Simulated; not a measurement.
# C5H10: a ladder of functionals and wavefunction methods

How much do the methods differ for C5H10? The plan is to run it at one geometry with functionals of several rungs and with coupled cluster. The yardstick is the atomisation energy at the CCSD(T) limit.

Computed with an electronic-structure code, Gaussian basis. Level: functionals in def2-TZVPP, the program's frozen cores in correlated methods.

Levels to be run: LDA (SPW92), PBE-D4, revPBE-D4, BLYP-D4, r2SCAN-D4, B97M-V, PBE0-D4, B3LYP-D4, r2SCANh-D4, r2SCAN0-D4, HSE06-D4, BHLYP-D4, CAM-B3LYP-D4, LC-ωPBE, ωB97X-V, ωB97M-V, B2PLYP, PBE-QIDH; CCSD(T)/def2-SVP; CCSD(T)/def2-TZVPP; MP2/def2-QZVPP; extrapolation to the limit; RPA on PBE.

## (1) Structure used throughout

An earlier PBE0-D4 in a triple-zeta def2 set relaxation fixed the geometry.

SMILES `C=CC(C)C`, 15 atoms, charge 0, spin multiplicity 1.

Atoms are counted from 1 here; the program's logs count them from 0.

Bond lengths: C1–C2 1.325 Å, C1–H6 1.084 Å, C1–H7 1.086 Å, C2–C3 1.496 Å, C2–H8 1.091 Å, C3–C4 1.526 Å, C3–C5 1.526 Å, C3–H9 1.096 Å, C4–H10 1.093 Å, C4–H11 1.092 Å, C4–H12 1.094 Å, C5–H13 1.094 Å, C5–H14 1.093 Å, C5–H15 1.092 Å. Angles: C2–C1–H6 121.7°, C2–C1–H7 121.3°, H6–C1–H7 117.0°, C1–C2–C3 125.5°, C1–C2–H8 119.1°, C3–C2–H8 115.4°, C2–C3–C4 110.6°, C2–C3–C5 110.6°, C2–C3–H9 107.9°, C4–C3–C5 110.7°, C4–C3–H9 108.5°, C5–C3–H9 108.5°, C3–C4–H10 110.9°, C3–C4–H11 111.3°, C3–C4–H12 110.7°, H10–C4–H11 108.3°, H10–C4–H12 107.7°, H11–C4–H12 107.9° and more.

## (2) LDA

This LDA is Slater exchange with PW92 correlation.

in.yaml

```yaml
crystal:
  periodic: [false, false, false]
  atoms:
    - {symbol: C, position_ang: [-1.697394, -1.214953, 0.890400]}
    - {symbol: C, position_ang: [-1.035195, -0.488977, 0.001486]}
    - {symbol: C, position_ang: [0.339355, 0.070754, 0.188080]}
    - {symbol: C, position_ang: [1.296453, -0.500243, -0.854345]}
    - {symbol: C, position_ang: [0.311246, 1.594951, 0.118655]}
    - {symbol: H, position_ang: [-2.694283, -1.590488, 0.690396]}
    - {symbol: H, position_ang: [-1.263415, -1.460120, 1.855312]}
    - {symbol: H, position_ang: [-1.505688, -0.263811, -0.956335]}
    - {symbol: H, position_ang: [0.691946, -0.225494, 1.183144]}
    - {symbol: H, position_ang: [2.303644, -0.096923, -0.720388]}
    - {symbol: H, position_ang: [1.350679, -1.588799, -0.788301]}
    - {symbol: H, position_ang: [0.966416, -0.241466, -1.865224]}
    - {symbol: H, position_ang: [-0.053908, 1.930986, -0.856794]}
    - {symbol: H, position_ang: [1.312914, 2.009630, 0.259156]}
    - {symbol: H, position_ang: [-0.344668, 2.014351, 0.884259]}
basis:
  gaussian: {orbitals: def2-TZVPP}
hamiltonian: {xc: lda}
output: {orbitals: {seedname: orbitals}}
```

The run is started by

```console
dft run in.yaml --threads 4 --pin off --events-out ev --progress --plain --max-ram 10444MiB
```

After this run come: PBE-D4 (GGA); revPBE-D4 (GGA); BLYP-D4 (GGA); r2SCAN-D4 (meta-GGA); B97M-V (meta-GGA); PBE0-D4 (hybrid); B3LYP-D4 (hybrid); r2SCANh-D4 (hybrid); r2SCAN0-D4 (hybrid); HSE06-D4 (hybrid); BHLYP-D4 (hybrid); CAM-B3LYP-D4 (range-separated); LC-ωPBE (range-separated); ωB97X-V (range-separated); ωB97M-V (range-separated); B2PLYP (double hybrid); PBE-QIDH (double hybrid); CCSD(T) in def2-SVP; CCSD(T) in def2-TZVPP; MP2 in def2-QZVPP; RPA on PBE orbitals.

Q: Predict the results of all the runs planned. Wanted: atomisation energy, CCSD(T)/CBS; farthest beyond LDA; mean size of error, GGA; mean size of error, meta-GGA; mean size of error, hybrid; mean size of error, range-separated; mean size of error, double hybrid; gap, smallest and largest; T1 diagnostic.

As calculated:

| quantity | value |
| --- | --- |
| atomisation energy, CCSD(T)/CBS | 6065.4 kJ/mol |
| functionals within 30.3 kJ/mol (0.5 %) | revPBE-D4, BLYP-D4, r2SCAN-D4, B97M-V, B3LYP-D4, r2SCANh-D4, LC-ωPBE, ωB97X-V, ωB97M-V, PBE-QIDH |
| farthest beyond LDA | BHLYP-D4 (-120.6 kJ/mol) |
| mean size of error, GGA | 47.6 kJ/mol |
| mean size of error, meta-GGA | 13.6 kJ/mol |
| mean size of error, hybrid | 45.9 kJ/mol |
| mean size of error, range-separated | 14.5 kJ/mol |
| mean size of error, double hybrid | 24.1 kJ/mol |
| gap, smallest and largest | 5.58 eV (LDA (SPW92)), 12.91 eV (LC-ωPBE) |
| T1 diagnostic | 0.0095 |
| triples share of the correlation energy | 4.0 % |

In words: LDA overbinds by 794.0 kJ/mol (13 %). PBE-D4 misses by +116.0 kJ/mol. Double hybrids carry the basis error of their MP2 part in triple zeta, and no dispersion term here, so their miss is partly the set-up's. The rungs meta-GGA, range-separated, double hybrid miss on average by less than the doubt on the reference (30.3 kJ/mol), so they tie. Misses under about 30.3 kJ/mol are within the doubt on the reference itself, which lacks core-valence correlation, relativity and higher excitations. Hartree-Fock recovers 76 % of the binding; the rest is correlation. CCSD(T) in def2-SVP is off by -209.5 kJ/mol, so the small basis spoils what the method gains. Orbital gaps span 5.6 to 12.9 eV; exact exchange widens them. Against the measured enthalpy of formation, CCSD(T)/CBS is off by +11.7 kJ/mol and PBE-D4 by -104.3 kJ/mol. Left out at every level are anharmonicity, which would lower the calculated values a little, and the spin-orbit lowering of the C atoms, which would raise them a little; core-valence correlation, missing in the reference, would lower it.

**Sources of the measured values.**

CRC Handbook of Chemistry and Physics reports, for the gas of C5H10 at 298.15 K: enthalpy of formation -27.5 kJ/mol.

Timing: 23 of the runs behind this (inputs of 15 atoms) needed 1.6 s to 13 min of wall time each (median 7 s), on 4 threads of Arm Neoverse V1. Of these: BLYP-D4/def2-TZVPP single point, 2.7 s; LC-wPBE/def2-TZVPP single point, 4.1 s; r2SCAN-D4/def2-TZVPP single point, 6 s; B3LYP-D4/def2-TZVPP single point, 8 s; wB97M-V/def2-TZVPP single point, 16 s; CCSD(T)/def2-TZVPP single point, 13 min. The times give a sense of scale, and aren't a controlled comparison. The hosts were shared, and the program was a development build.
